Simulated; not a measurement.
Input file for the unnamed code:

Unnamed-code input:
```yaml
crystal:
  lattice:
    - [3.8382183606, 0.0, 0.0]
    - [0.0, 3.8382183606, 0.0]
    - [0.0, 0.0, 4.7617670594]
  atoms:
    - { symbol: Sn, position: [0.0, 0.5, 0.2431412247] }
    - { symbol: Sn, position: [0.5, 0.0, 0.7568587753] }
    - { symbol: O, position: [0.5, 0.5, 0.0] }
    - { symbol: O, position: [0.0, 0.0, 0.0] }
kpoints:
  mp_grid: { grid: [11, 11, 9] }
  band_path:
    path:
      - [[0.0, 0.0, 0.0], [0.0, 0.5, 0.0], [0.5, 0.5, 0.0], [0.0, 0.0, 0.0], [0.0, 0.0, 0.5], [0.0, 0.5, 0.5], [0.5, 0.5, 0.5], [0.0, 0.0, 0.5]]  # Γ-X-M-Γ-Z-R-A-Z
      - [[0.0, 0.5, 0.0], [0.0, 0.5, 0.5]]  # X-R
      - [[0.5, 0.5, 0.0], [0.5, 0.5, 0.5]]  # M-A
    npoints: 12
basis: { xc_grid: 2 }
hamiltonian:
  xc: pbe
  dispersion: d3bj
  pseudopotentials: { kind: paw }
scf:
  n_extra_bands: 8
  convergence: { dr2_threshold: 0.0000000001 }
  occupations: { method: gaussian, width: 0.05 }
checkpoint: { write: metal.run }
output:
  forces: true
  stress: true
  eigenvalues: true
  cutoff_correction: 700 eV
  dos:
    e_range: [-15.0, 12.0]
    de: 0.05
    nscf_kmesh: { grid: [16, 16, 13] }
    projected: { site_lists: { cell: [O, Sn] } }
```

Output (shortened):

```
Pseudopotentials: kind: paw
Pseudopotential: Sn, paw, valence charge 14
Pseudopotential: O, paw, valence charge 6
Functional definition: PBE
Crystal: 4 atoms, lattice volume = 70.150 Å³
Basis set: ecut = 420 eV, 1359 PW (Γ), exchange–correlation on 54×54×64 points (8 copies of the dense FFT grid, shifted against one another)
Bands: 28, of which v1, the nominal top of the filled ones, is band 20 counted from 1 (19 counted from 0)
Symmetry: 16 space group operations
Space group: P4/nmm (ITA 129), of the structure as read, at distance tolerance 4.1e-5 Å
k-points: 105 of 1089
Initial wavefunctions: pseudopotential atomic-orbital guess
Eigensolver: davidson
Functional: x = pbe(κ = 0.804, μ = 0.2195149727645171), c = pbe(β = 0.06672455060314922)
SCF iter   1: F=—  HF=-13184.309982 eV  |F-HF|=—  |Δ(HF+E_count)|=         —  Δρ=1.55e-3  dr2=7.82e-4  ethr=1.77e-3  ⟨swp⟩=7.0  Hψ=14547  notcnv=0  defer=14
all-band conjugate gradients solve this SCF's bands
preconditioner: auto → Resta (q_TF=auto, 2.484 Å⁻¹)
SCF iter   2: F=—  HF=-13184.309188 eV  |F-HF|=—  |Δ(HF+E_count)|=   7.93e-4  Δρ=9.14e-4  dr2=3.80e-4  ethr=1.95e-6  ⟨swp⟩=2.0  Hψ=5943  notcnv=0  defer=76
SCF iter   3: F=—  HF=-13184.309404 eV  |F-HF|=—  |Δ(HF+E_count)|=   2.16e-4  Δρ=4.62e-4  dr2=8.13e-5  ethr=9.51e-7  ⟨swp⟩=2.9  Hψ=4758  notcnv=0  defer=76
SCF iter   4: F=—  HF=-13184.309491 eV  |F-HF|=—  |Δ(HF+E_count)|=   8.72e-5  Δρ=2.54e-4  dr2=3.73e-5  ethr=2.03e-7  ⟨swp⟩=2.4  Hψ=4733  notcnv=0  defer=76
SCF iter   5: F=—  HF=-13184.309485 eV  |F-HF|=—  |Δ(HF+E_count)|=   6.50e-6  Δρ=8.52e-5  dr2=4.55e-6  ethr=9.31e-8  ⟨swp⟩=2.0  Hψ=3480  notcnv=0  defer=76
SCF iter   6: F=—  HF=-13184.309485 eV  |F-HF|=—  |Δ(HF+E_count)|=   5.53e-7  Δρ=1.12e-5  dr2=1.07e-7  ethr=1.14e-8  ⟨swp⟩=2.0  Hψ=4779  notcnv=0  defer=76
SCF iter   7: F=—  HF=-13184.309486 eV  |F-HF|=—  |Δ(HF+E_count)|=   5.85e-7  Δρ=6.54e-6  dr2=2.29e-8  ethr=2.69e-10  ⟨swp⟩=2.1  Hψ=4787  notcnv=0  defer=76
SCF iter   8: F=—  HF=-13184.309486 eV  |F-HF|=—  |Δ(HF+E_count)|=   5.43e-9  Δρ=1.17e-6  dr2=8.19e-10  ethr=5.73e-11  ⟨swp⟩=2.0  Hψ=4779  notcnv=0  defer=76
SCF iter   9: F=-13184.309486 eV  HF=-13184.309486 eV  |F-HF|=1.82e-12  |Δ(HF+E_count)|=  2.89e-10  Δρ=1.82e-7  dr2=2.26e-11  ethr=1.00e-12  ⟨swp⟩=7.8  Hψ=15136  notcnv=0
SCF 1 converged in 9 iterations: F = -13184.309486 eV  dr2 = 2.26e-11
NSCF: frozen V_eff on 111 k-points
NSCF: frozen V_eff on 315 k-points
SCF converged after 9 iterations
Free energy (F): -13184.309486 eV
Harris-Foulkes:  -13184.309486 eV  (|F-HF|=1.82e-12)
Internal energy: -13184.309389 eV  (E = F + TS)
E sigma→0 (E₀):  -13184.309438 eV
Entropy (-TS):   -0.000097 eV (-0.024 meV/atom)
Estimated correction to a cutoff of 700 eV: -0.018532 eV
Fermi energy:    9.951772 eV
--- Per-component energies (eV) ---
  E_band       = -184.195928
  E_kinetic    = 723.434822
  E_local      = -2614.343591  (includes V_loc(G=0)·N_el)
  E_nonlocal   = 32.039300
  E_hartree    = 1418.502620
  E_xc         = -912.884708
  E_vxc        = -380.524429  (∫ρ·V_xc dr)
  E_paw        = -8588.875075  (= ΣΔE_a)
  E_vpaw       = -781.812280  (= ΣTr[D̂ρ^β])
  E_aug_tail   = 0.004788  (compensation charges beyond the density's cutoff)
  E_ewald      = -3241.249063
  E_disp       = -0.938482  (pairwise vdW)
  E_smearing   = -0.000097  (= −TS)
  E_closure    = 0.000000  (closes the sum)
  Σ components = -13184.309486   (vs F -13184.309486, Δ=0.00e0)
  [band-id]    e_kinetic+e_local+e_nonlocal+2·e_hartree+e_vxc+e_vpaw+e_augmentation_tail = -184.196151   (vs E_band -184.195928, Δ=-2.24e-4)
--- Forces (eV/Å), atoms counted from 1 ---
  atom   1  Sn     0.00000000     0.00000000    -0.00006282
  atom   2  Sn     0.00000000     0.00000000     0.00006282
  atom   3  O      0.00000000     0.00000000     0.00000000
  atom   4  O      0.00000000     0.00000000     0.00000000
  max |Σ_I F_I| component: 0.00e0 eV/Å
--- Stress (GPa, compression-positive) ---
        0.000512       0.000000       0.000000
        0.000000       0.000512       0.000000
        0.000000       0.000000      -0.002260
  P = ⅓ Tr σ = -0.0004 GPa (-0.004 kbar)
  The stress holds the Pulay correction. Without it, at fixed plane waves, as pw.x and ABINIT print it: P = -0.4621 GPa
  The stress includes an estimate of the error left by incomplete SCF convergence (largest component 0.0001 GPa).
--- Band table (eV; the first three rows and the last of 105) ---
  k-point 0: bands = ["-12.0359", "-11.6388", "-11.6388", "-11.6352", "-11.6051", "-11.5892", "-11.5476", "-11.5348", "-11.5154", "-11.5154", "-10.0868", "-7.5786", "2.4953", "3.1490", "3.8154", "3.8154", "6.5614", "6.8522", "6.8522", "9.8919", "12.0798", "14.4205", "14.4205", "14.5863", "15.7615", "15.7615", "16.5646", "16.9745"]
  k-point 1: bands = ["-12.0336", "-11.6375", "-11.6358", "-11.6358", "-11.6035", "-11.5875", "-11.5492", "-11.5363", "-11.5188", "-11.5188", "-10.0819", "-7.5788", "2.0021", "3.7663", "3.8307", "3.8307", "6.5518", "6.8504", "6.8504", "9.8082", "11.9128", "14.0374", "14.0374", "14.5842", "16.2118", "16.2118", "16.5547", "17.0745"]
  k-point 2: bands = ["-12.0276", "-11.6434", "-11.6273", "-11.6273", "-11.5989", "-11.5825", "-11.5538", "-11.5407", "-11.5284", "-11.5284", "-10.0693", "-7.5791", "1.4305", "3.8702", "3.8702", "4.7064", "6.5262", "6.8455", "6.8455", "9.4800", "11.6554", "13.4527", "13.4527", "14.3232", "16.8522", "16.9739", "16.9739", "17.3473"]
  k-point 104: bands = ["-11.9420", "-11.9362", "-11.6117", "-11.6092", "-11.5825", "-11.5813", "-11.5531", "-11.5524", "-11.5183", "-11.5180", "-8.4652", "-8.4129", "1.1570", "1.2160", "4.3477", "4.4903", "7.2063", "7.2620", "7.4008", "7.4896", "12.1137", "12.1647", "13.9926", "14.3563", "15.4612", "15.7955", "20.2148", "20.2508"]
  band table: 28 of 28 bands, residual norms ≤ 1.0e-3 eV
```

Cost: very roughly 40 core-seconds on shared cores.

The cell was relaxed with PBE+D3(BJ) under the symmetry of its start. The measured gap is 0.70 eV (temperature not stated; as given in David Waroquiers, Aurélien Lherbier, Anna Miglio et al., Physical Review B (2013), arXiv:1302.6756), which this level misses. Scalar-relativistic: spin–orbit coupling is off unless named, which matters more the heavier the elements.

Potentials: the later of the program's two PAW sets.

The unnamed code is a plane-wave DFT program.
